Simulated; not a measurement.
# NH₂O (quartet): correlated methods under varied settings

Aim: run NH₂O (quartet) at one geometry under a spread of methods and options, and see what each costs and gives.

Computed with an electronic-structure code, Gaussian basis. Level: the settings change from run to run.

18 further runs of the same task are left out: 9 that didn't finish, 9 set aside as unsound or not needed.

## (1) What is computed

The geometry is a PBE0/def2-TZVP stationary point (not a proven minimum) of the parent state, kept for this charge and spin.

4 atoms, charge 0, spin multiplicity 4.

Atoms are counted from 1 here; the program's logs count them from 0.

Bond lengths: N1–O2 1.262 Å, N1–H3 1.014 Å, N1–H4 1.014 Å. Angles: O2–N1–H3 120.2°, O2–N1–H4 120.2°, H3–N1–H4 119.6°.

Coordinates:

```
N     0.0000    0.0000    0.5984
O     0.0000    0.0000   -0.6635
H     0.0000    0.8762    1.1083
H     0.0000   -0.8762    1.1083
```

## (2) NEVPT2(9,6)/cc-pVDZ

in.yaml reads:

```yaml
crystal:
  periodic: [false, false, false]
  atoms:
    - {symbol: N, position_ang: [0.000000, 0.000000, 0.598418]}
    - {symbol: O, position_ang: [0.000000, 0.000000, -0.663532]}
    - {symbol: H, position_ang: [0.000000, 0.876220, 1.108323]}
    - {symbol: H, position_ang: [0.000000, -0.876220, 1.108323]}
basis:
  gaussian: {orbitals: cc-pVDZ}
magnetization: {spin_polarized: false, initial_magnetization: 3}
correlation: {method: sc_nevpt2, electrons: valence, active_space: {window: {electrons: 9, orbitals: 6}, states: [{multiplicity: 4, weights: [1, 1, 1]}], root: 0}}
accuracy: high
```

On the command line:

```
$ dft run in.yaml --threads 1 --pin off --events-out ev --progress --plain --max-ram 2393MiB
```

The program printed, shortened:

```text
Functional definition: HF
  name "HF"
  cite "Fock, Z. Phys. 61, 126 (1930) doi:10.1007/BF01340294"
  parent pbe
[...]
796 factors; integrals over basis functions are off by at most 3.4e-9 eV
[...]
mean field -3541.90837173 eV, -130.1627318694 hartree, gradient 1.6e-8 eV, S^2 3.750000; 2 other end points of the search recorded, 0 dependent functions left out
reference -3541.90837173 eV, -130.1627318694 hartree; 10, 7 occupied and 28, 31 virtual orbitals, 796 factors
state -3541.87383615 eV, -130.1614627102 hartree
state -3539.97492957 eV, -130.0916791804 hartree
state -3536.24883144 eV, -129.9547475999 hartree
state -3541.87383615 eV, -130.1614627102 hartree; corrected -3550.10943293 eV, -130.4641153097 hartree
state -3539.97492957 eV, -130.0916791804 hartree; corrected -3547.32104115 eV, -130.3616438018 hartree
state -3536.24883144 eV, -129.9547475999 hartree; corrected -3544.45341820 eV, -130.2562606022 hartree
state -3541.97321116 eV, -130.1651146745 hartree
state -3539.96221673 eV, -130.0912119923 hartree
state -3535.01361955 eV, -129.9093544001 hartree
state -3541.97321116 eV, -130.1651146745 hartree; corrected -3550.19369894 eV, -130.4672120285 hartree
state -3539.96221673 eV, -130.0912119923 hartree; corrected -3547.40002545 eV, -130.3645464210 hartree
state -3535.01361955 eV, -129.9093544001 hartree; corrected -3543.36593368 eV, -130.2162962831 hartree
state -3541.87383615 eV, -130.1614627102 hartree; corrected -3550.10943293 eV, -130.4641153097 hartree
state -3539.97492957 eV, -130.0916791804 hartree; corrected -3547.32104115 eV, -130.3616438018 hartree
state -3536.24883144 eV, -129.9547475999 hartree; corrected -3544.45341820 eV, -130.2562606022 hartree
Total energy: -3550.10943293 eV, -130.4641153097 hartree
```

Wall time 4.8 s (1 thread of Intel Xeon Platinum 8259CL at 2.50GHz, shared host).

From the report: 12 determinants; active occupations (of the averaged states) 1.99, 1.67, 1.67, 1.66, 1.01, 1.00.

## (3) CASSCF(5,5)/def2-SVP

in.yaml reads:

```yaml
crystal:
  periodic: [false, false, false]
  atoms:
    - {symbol: N, position_ang: [0.000000, 0.000000, 0.598418]}
    - {symbol: O, position_ang: [0.000000, 0.000000, -0.663532]}
    - {symbol: H, position_ang: [0.000000, 0.876220, 1.108323]}
    - {symbol: H, position_ang: [0.000000, -0.876220, 1.108323]}
basis:
  gaussian: {orbitals: def2-SVP, fitting: {mean_field: def2-universal-jkfit}}
magnetization: {spin_polarized: false, initial_magnetization: 3}
correlation: {active_space: {window: {electrons: 5, orbitals: 5}}}
```

Launched as before.

The program printed:

```text
Functional definition: HF
  name "HF"
  cite "Fock, Z. Phys. 61, 126 (1930) doi:10.1007/BF01340294"
  parent pbe
  exchange = exact_x
  correlation = 0
190 factors; integrals over basis functions are off by at most 1.7e-1 eV
mean field evaluation 1: about -3537.1009 eV, gradient 1.8e1 eV
mean field evaluation 2: about -3538.3430 eV, gradient 6.4e0 eV
mean field evaluation 4: about -3538.6808 eV, gradient 2.3e0 eV
mean field evaluation 8: about -3538.7168 eV, gradient 1.5e-3 eV
mean field evaluation 16: about -3538.6885 eV, gradient 8.0e-1 eV
mean field -3538.71683740 eV, -130.0454451461 hartree, gradient 1.4e-6 eV, S^2 3.750000; 2 other end points of the search recorded, 0 dependent functions left out
reference -3538.71683740 eV, -130.0454451461 hartree; 10, 7 occupied and 28, 31 virtual orbitals, 190 factors
state -3539.34763738 eV, -130.0686266177 hartree
Total energy: -3539.34763738 eV, -130.0686266177 hartree
```

Run time: 1.3 s. Hardware: 1 thread of Intel Xeon Platinum 8259CL at 2.50GHz, shared host.

From the report: 25 determinants; active occupations 1.98, 1.00, 1.00, 1.00, 0.02.

## (4) CCSD(T) on ROHF/6-31G*

Edit in.yaml of step 3 so:

```diff
@@ -8,4 +8,5 @@
 basis:
-  gaussian: {orbitals: def2-SVP, fitting: {mean_field: def2-universal-jkfit}}
+  gaussian: {orbitals: "6-31G*"}
 magnetization: {spin_polarized: false, initial_magnetization: 3}
-correlation: {active_space: {window: {electrons: 5, orbitals: 5}}}
+correlation: {method: ccsd_t, electrons: outside_noble_gas}
+output: {forces: true}
```

The command is unchanged.

The program printed, shortened:

```text
Functional definition: HF
  name "HF"
  cite "Fock, Z. Phys. 61, 126 (1930) doi:10.1007/BF01340294"
  parent pbe
[...]
327 factors; integrals over basis functions are off by at most 1.3e-3 eV
[...]
a density is far from that of the atoms, so the factors are made again for it
352 factors; integrals over basis functions are off by at most 1.1e-3 eV
[...]
mean field -3540.98416715 eV, -130.1287679775 hartree, gradient 1.8e-6 eV, S^2 3.750000; 6 other end points of the search recorded, 0 dependent functions left out
determinant -3540.98416715 eV, -130.1287679775 hartree, with singles and doubles -3549.85856241 eV, -130.4548959879 hartree
determinant -3539.10995664 eV, -130.0598920115 hartree, with singles and doubles -3547.19351692 eV, -130.3569573728 hartree
determinant -3538.70049750 eV, -130.0448446659 hartree, with singles and doubles -3547.56873041 eV, -130.3707462141 hartree
[...]
2 core orbitals not correlated: weight in the atoms' cores, before any rotation towards them, 1.000 or more for the frozen orbitals, at most 0.000 for the correlated occupied ones
reference -3540.98416715 eV, -130.1287679775 hartree; 8, 5 occupied and 24, 27 virtual orbitals, 352 factors
second order -7.91638362 eV of doubles, -0.23168393 eV of singles
cycle   1  -8.87431248 eV  change    8.3e-5 eV  update   1.2e-3
[...]
cycle  11  -8.87503622 eV  change    9.0e-7 eV  update   3.4e-7
perturbative correction -0.23444742 eV, -0.0086157838 hartree
[...]
Total energy: -3550.09365079 eV, -130.4635353266 hartree
Atom 0 at     0.000000     0.000000     0.598418 Å, force     0.000000     0.000000    -2.679583 eV/Å
Atom 1 at     0.000000     0.000000    -0.663532 Å, force    -0.000000    -0.000000    -3.167195 eV/Å
Atom 2 at     0.000000     0.876220     1.108323 Å, force     0.000000     5.373038     2.923389 eV/Å
Atom 3 at     0.000000    -0.876220     1.108323 Å, force     0.000000    -5.373038     2.923389 eV/Å
Dipole moment:    -0.000000     0.000000    -0.254205 e Å
```

It took 7.5 s on 1 thread of Intel Xeon Platinum 8259CL at 2.50GHz, shared host.

From the report: correlation -9.1095 eV; T1 0.039; largest double amplitude 0.06.

## (5) CCSDT on UHF/cc-pVDZ

Edit in.yaml of step 4 so:

```diff
@@ -8,5 +8,4 @@
 basis:
-  gaussian: {orbitals: "6-31G*"}
-magnetization: {spin_polarized: false, initial_magnetization: 3}
-correlation: {method: ccsd_t, electrons: outside_noble_gas}
-output: {forces: true}
+  gaussian: {orbitals: cc-pVDZ}
+magnetization: {spin_polarized: true, initial_magnetization: 3}
+correlation: {method: ccsdt, electrons: valence}
```

Same command.

The program printed, shortened:

```text
Functional definition: HF
  name "HF"
  cite "Fock, Z. Phys. 61, 126 (1930) doi:10.1007/BF01340294"
  parent pbe
[...]
678 factors; integrals over basis functions are off by at most 1.5e-7 eV
[...]
mean field -3542.23849208 eV, -130.1748635683 hartree, gradient 3.5e-6 eV, S^2 3.768902; 4 other end points of the search recorded, 0 dependent functions left out
determinant -3542.23849208 eV, -130.1748635683 hartree, with singles and doubles -3551.17283077 eV, -130.5031944594 hartree
determinant -3540.29496782 eV, -130.1034403693 hartree, with singles and doubles -3548.55680150 eV, -130.4070571568 hartree
determinant -3540.26746274 eV, -130.1024295763 hartree, with singles and doubles -3549.19019294 eV, -130.4303338629 hartree
2 core orbitals not correlated: weight in the atoms' cores, before any rotation towards them, 1.000 or more for the frozen orbitals, at most 0.000 for the correlated occupied ones
reference -3542.23849208 eV, -130.1748635683 hartree; 8, 5 occupied and 28, 31 virtual orbitals, 678 factors
second order -8.16014438 eV of doubles, -0.00000000 eV of singles
cycle   1  -8.54025231 eV  change   -3.8e-1 eV  update   8.6e-2
[...]
cycle  16  -9.19956582 eV  change    7.6e-7 eV  update   7.0e-7
Total energy: -3551.43805790 eV, -130.5129413766 hartree
```

It took 14 s on 1 thread of Intel Xeon Platinum 8259CL at 2.50GHz, shared host.

From the report: ⟨S²⟩ of the determinant 3.769 (pure quartet: 3.75); correlation -9.1996 eV; T1 0.031; largest double amplitude 0.07.

## (6) CASSCF(5,5)/cc-pVDZ

Edit in.yaml of step 5 so:

```diff
@@ -9,3 +9,3 @@
   gaussian: {orbitals: cc-pVDZ}
-magnetization: {spin_polarized: true, initial_magnetization: 3}
-correlation: {method: ccsdt, electrons: valence}
+magnetization: {spin_polarized: false, initial_magnetization: 3}
+correlation: {active_space: {window: {electrons: 5, orbitals: 5}}}
```

Launched as before.

The program printed:

```text
Functional definition: HF
  name "HF"
  cite "Fock, Z. Phys. 61, 126 (1930) doi:10.1007/BF01340294"
  parent pbe
  exchange = exact_x
  correlation = 0
351 factors; integrals over basis functions are off by at most 1.3e-3 eV
mean field evaluation 1: about -3540.2387 eV, gradient 1.7e1 eV
mean field evaluation 2: about -3540.3259 eV, gradient 1.7e1 eV
mean field evaluation 4: about -3541.7817 eV, gradient 3.2e0 eV
mean field evaluation 8: about -3541.8928 eV, gradient 1.0e0 eV
mean field evaluation 16: about -3540.9528 eV, gradient 6.7e0 eV
a density is far from that of the atoms, so the factors are made again for it
372 factors; integrals over basis functions are off by at most 1.1e-3 eV
mean field evaluation 32: about -3540.2387 eV, gradient 1.7e1 eV
mean field -3541.90833641 eV, -130.1627305712 hartree, gradient 4.0e-6 eV, S^2 3.750000; 3 other end points of the search recorded, 0 dependent functions left out
reference -3541.90833641 eV, -130.1627305712 hartree; 10, 7 occupied and 28, 31 virtual orbitals, 372 factors
state -3542.54035773 eV, -130.1859569265 hartree
Total energy: -3542.54035773 eV, -130.1859569265 hartree
```

Run time: 1.7 s. Hardware: 1 thread of Intel Xeon Platinum 8259CL at 2.50GHz, shared host.

From the report: 25 determinants; active occupations 1.98, 1.00, 1.00, 1.00, 0.02.

## (7) CCSD on UHF/def2-SVPD

Edit in.yaml of step 6 so:

```diff
@@ -8,4 +8,6 @@
 basis:
-  gaussian: {orbitals: cc-pVDZ}
-magnetization: {spin_polarized: false, initial_magnetization: 3}
-correlation: {active_space: {window: {electrons: 5, orbitals: 5}}}
+  gaussian: {orbitals: def2-SVPD}
+magnetization: {spin_polarized: true, initial_magnetization: 3}
+correlation: {method: ccsd, electrons: valence}
+scf: {lower_state_search: light}
+output: {forces: true}
```

Same command.

The program printed, shortened:

```text
Functional definition: HF
  name "HF"
  cite "Fock, Z. Phys. 61, 126 (1930) doi:10.1007/BF01340294"
  parent pbe
[...]
577 factors; integrals over basis functions are off by at most 8.7e-4 eV
[...]
mean field -3539.67808863 eV, -130.0807704773 hartree, gradient 3.4e-6 eV, S^2 3.773005; 6 other end points of the search recorded, 0 dependent functions left out
determinant -3539.67808863 eV, -130.0807704773 hartree, with singles and doubles -3548.92474391 eV, -130.4205787911 hartree
determinant -3538.06381527 eV, -130.0214470253 hartree, with singles and doubles -3547.34074940 eV, -130.3623680664 hartree
determinant -3537.89697568 eV, -130.0153157834 hartree, with singles and doubles -3547.43465269 eV, -130.3658189489 hartree
determinant -3537.74326004 eV, -130.0096668380 hartree, with singles and doubles -3546.29674538 eV, -130.3240016263 hartree
determinant -3536.83010269 eV, -129.9761089242 hartree, with singles and doubles -3546.04408675 eV, -130.3147165930 hartree
2 core orbitals not correlated: weight in the atoms' cores, before any rotation towards them, 1.000 or more for the frozen orbitals, at most 0.000 for the correlated occupied ones
reference -3539.67808863 eV, -130.0807704773 hartree; 8, 5 occupied and 49, 52 virtual orbitals, 577 factors
second order -8.45117820 eV of doubles, -0.00000000 eV of singles
cycle   1  -9.23809778 eV  change   -2.9e-1 eV  update   2.2e-2
[...]
cycle  15  -9.26369636 eV  change    3.4e-7 eV  update   2.0e-7
[...]
Total energy: -3548.94178499 eV, -130.4212050392 hartree
Atom 0 at     0.000000     0.000000     0.598418 Å, force    -0.000000    -0.000000    -2.399819 eV/Å
Atom 1 at     0.000000     0.000000    -0.663532 Å, force     0.000000     0.000000    -1.054282 eV/Å
Atom 2 at     0.000000     0.876220     1.108323 Å, force    -0.000000     3.494589     1.727050 eV/Å
Atom 3 at     0.000000    -0.876220     1.108323 Å, force     0.000000    -3.494589     1.727050 eV/Å
Dipole moment:    -0.000000    -0.000000    -0.514342 e Å
```

Wall time 17 s (1 thread of Intel Xeon Platinum 8259CL at 2.50GHz, shared host); peak memory 0.27 GiB.

From the report: ⟨S²⟩ of the determinant 3.773 (pure quartet: 3.75); correlation -9.2637 eV; T1 0.032; largest double amplitude 0.05.

## (8) CCSDT on UHF/cc-pVDZ

Edit in.yaml of step 7 so:

```diff
@@ -8,6 +8,4 @@
 basis:
-  gaussian: {orbitals: def2-SVPD}
+  gaussian: {orbitals: cc-pVDZ, point_charges: [{charge: -1.00, position_ang: [4.411, 0.656, 0.749]}]}
 magnetization: {spin_polarized: true, initial_magnetization: 3}
-correlation: {method: ccsd, electrons: valence}
-scf: {lower_state_search: light}
-output: {forces: true}
+correlation: {method: ccsdt, electrons: outside_noble_gas}
```

Same command.

The program printed, shortened:

```text
Functional definition: HF
  name "HF"
  cite "Fock, Z. Phys. 61, 126 (1930) doi:10.1007/BF01340294"
  parent pbe
[...]
678 factors; integrals over basis functions are off by at most 1.5e-7 eV
[...]
mean field -3542.30032740 eV, -130.1771359744 hartree, gradient 7.5e-6 eV, S^2 3.768596; 4 other end points of the search recorded, 0 dependent functions left out
determinant -3542.30032740 eV, -130.1771359744 hartree, with singles and doubles -3551.22050110 eV, -130.5049463118 hartree
determinant -3540.42511885 eV, -130.1082233313 hartree, with singles and doubles -3548.68000790 eV, -130.4115849087 hartree
determinant -3540.35820820 eV, -130.1057644104 hartree, with singles and doubles -3549.25349295 eV, -130.4326600956 hartree
2 core orbitals not correlated: weight in the atoms' cores, before any rotation towards them, 1.000 or more for the frozen orbitals, at most 0.000 for the correlated occupied ones
reference -3542.30032740 eV, -130.1771359744 hartree; 8, 5 occupied and 28, 31 virtual orbitals, 678 factors
second order -8.13819079 eV of doubles, -0.00000000 eV of singles
cycle   1  -8.52280211 eV  change   -3.8e-1 eV  update   8.6e-2
[...]
cycle  18  -9.18422039 eV  change    9.6e-7 eV  update   1.3e-6
Total energy: -3551.48454779 eV, -130.5146498486 hartree
```

Run time: 30 s. Hardware: 1 thread of Intel Xeon Platinum 8259CL at 2.50GHz, shared host; peak memory 0.32 GiB.

From the report: ⟨S²⟩ of the determinant 3.769 (pure quartet: 3.75); correlation -9.1842 eV; T1 0.032; largest double amplitude 0.07.

## (9) CCSD on ROHF/cc-pVDZ

in.yaml reads:

```yaml
crystal:
  periodic: [false, false, false]
  atoms:
    - {symbol: N, position_ang: [0.000000, 0.000000, 0.598418]}
    - {symbol: O, position_ang: [0.000000, 0.000000, -0.663532]}
    - {symbol: H, position_ang: [0.000000, 0.876220, 1.108323]}
    - {symbol: H, position_ang: [0.000000, -0.876220, 1.108323]}
basis:
  gaussian: {orbitals: cc-pVDZ}
magnetization: {spin_polarized: false, initial_magnetization: 3}
correlation: {method: ccsd, electrons: valence, diis_vectors: 2}
```

The command is unchanged.

The program printed, shortened:

```text
Functional definition: HF
  name "HF"
  cite "Fock, Z. Phys. 61, 126 (1930) doi:10.1007/BF01340294"
  parent pbe
[...]
351 factors; integrals over basis functions are off by at most 1.3e-3 eV
[...]
a density is far from that of the atoms, so the factors are made again for it
372 factors; integrals over basis functions are off by at most 1.1e-3 eV
[...]
mean field -3541.90833641 eV, -130.1627305712 hartree, gradient 4.0e-6 eV, S^2 3.750000; 5 other end points of the search recorded, 0 dependent functions left out
[...]
determinant -3541.90833641 eV, -130.1627305712 hartree, with singles and doubles -3551.16323740 eV, -130.5028419096 hartree
determinant -3540.04196946 eV, -130.0941428510 hartree, with singles and doubles -3548.55249488 eV, -130.4068988915 hartree
determinant -3539.94168473 eV, -130.0904574552 hartree, with singles and doubles -3549.18051000 eV, -130.4299780216 hartree
2 core orbitals not correlated: weight in the atoms' cores, before any rotation towards them, 1.000 or more for the frozen orbitals, at most 0.000 for the correlated occupied ones
reference -3541.90833641 eV, -130.1627305712 hartree; 8, 5 occupied and 28, 31 virtual orbitals, 372 factors
second order -8.30353074 eV of doubles, -0.22026060 eV of singles
cycle   1  -9.25489484 eV  change    6.2e-6 eV  update   9.6e-4
[...]
cycle  10  -9.25555868 eV  change    1.1e-5 eV  update   2.6e-6
Total energy: -3551.16389509 eV, -130.5028660790 hartree
```

It took 2.4 s on 1 thread of Intel Xeon Platinum 8259CL at 2.50GHz, shared host.

From the report: correlation -9.2556 eV; T1 0.037; largest double amplitude 0.06.

## (10) CISD/cc-pVDZ

Edit in.yaml of step 9 so:

```diff
@@ -10,2 +10,3 @@
 magnetization: {spin_polarized: false, initial_magnetization: 3}
-correlation: {method: ccsd, electrons: valence, diis_vectors: 2}
+correlation: {active_space: {ras: {orbitals: [5, 3, 28], electrons: 13, max_holes: 2, max_particles: 2}, fixed_orbitals: true}}
+scf: {lower_state_search: off}
```

Launched as before.

The program printed, shortened:

```text
Functional definition: HF
  name "HF"
  cite "Fock, Z. Phys. 61, 126 (1930) doi:10.1007/BF01340294"
  parent pbe
[...]
351 factors; integrals over basis functions are off by at most 1.3e-3 eV
[...]
a density is far from that of the atoms, so the factors are made again for it
372 factors; integrals over basis functions are off by at most 1.1e-3 eV
[...]
mean field -3541.90833641 eV, -130.1627305712 hartree, gradient 4.0e-6 eV, S^2 3.750000; 1 other end points of the search recorded, 0 dependent functions left out
reference -3541.90833641 eV, -130.1627305712 hartree; 10, 7 occupied and 28, 31 virtual orbitals, 372 factors
state -3550.52059280 eV, -130.4792251559 hartree
Total energy: -3550.52059280 eV, -130.4792251559 hartree
Checks for a lower state left out: stability, starts, cluster_reference, orbital_swaps, neighbouring_geometries, increment
```

Run time: 14 s. Hardware: 1 thread of Intel Xeon Platinum 8259CL at 2.50GHz, shared host.

From the report: 65,824 determinants.

## (11) All runs side by side

Where basis and cores are those of an earlier UCCSDT(Q)/cc-pVDZ run (-3551.4608 eV), and the state is the same kind, the miss against it is given.

```
                                          level         correlated  functions  energy (eV)  from UCCSDT(Q) (meV)   time
NEVPT2(9,6)/cc-pVDZ (lowest root of an average)            valence         38   -3550.1094                        4.8 s
                           CASSCF(5,5)/def2-SVP                            38   -3539.3476                        1.3 s
                         CCSD(T) on ROHF/6-31G*  outside noble gas         34   -3550.0937                        7.5 s
                           CCSDT on UHF/cc-pVDZ            valence         38   -3551.4381                  22.7   14 s
                            CASSCF(5,5)/cc-pVDZ                            38   -3542.5404                8920.4  1.7 s
                          CCSD on UHF/def2-SVPD            valence         59   -3548.9418                         17 s
   CCSDT on UHF/cc-pVDZ (beside a point charge)  outside noble gas         38   -3551.4845                         30 s
                           CCSD on ROHF/cc-pVDZ            valence         38   -3551.1639                 296.9  2.4 s
                                   CISD/cc-pVDZ  outside noble gas         38   -3550.5206                 940.2   14 s
```

## (12) Outcome

| quantity | value |
| --- | --- |
| runs | 9 |
| quickest | CASSCF(5,5)/def2-SVP, 1.3 s |
| slowest | CCSDT on UHF/cc-pVDZ (beside a point charge), 30 s |

**Reading.** Total energies in different bases, with other cores or another treatment of relativity can't be set against each other. CCSDT on UHF/cc-pVDZ (beside a point charge) took 23 times as long as CASSCF(5,5)/def2-SVP; the jobs differ in more than the method. Among the correlated runs with a miss given, it spans +23 to +940 meV. Hartree-Fock, CASSCF and CASCI lack dynamic correlation by design.
